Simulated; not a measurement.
A calculation on rock-salt AgBr returned lattice constant a 5.830 Å, bulk modulus 38.6 GPa, cohesive energy 2.28 eV/atom.

For reference: lattice constant a 5.772 Å (measured, temperature not stated, not corrected to a static lattice; as tabulated in Jana et al. (2018), arXiv:1803.03840); bulk modulus 43.8 GPa (measured, 195 K, not corrected to a static lattice; as tabulated in Jochym and Parlinski (2001), arXiv:1301.6254).

**Question.** Which level of theory produced these numbers?
A) revPBE
B) PBE-D4
C) PBEsol
D) HSE06

**Answer.** D, HSE06

The others give: PBE-D4 5.735 Å, 47.1 GPa, 2.63 eV/atom; revPBE 5.949 Å, 30.4 GPa, 1.94 eV/atom; PBEsol 5.674 Å, 52.3 GPa, 2.62 eV/atom.

Unless a cell is named, each level is at its own relaxed cell (HSE06 24.77, PBE-D4 23.58, PBEsol 22.84, revPBE 26.31 Å³/atom).

The program's density-functional and Hartree–Fock values are scalar-relativistic unless marked +SOC, with PAW data made under PBE.
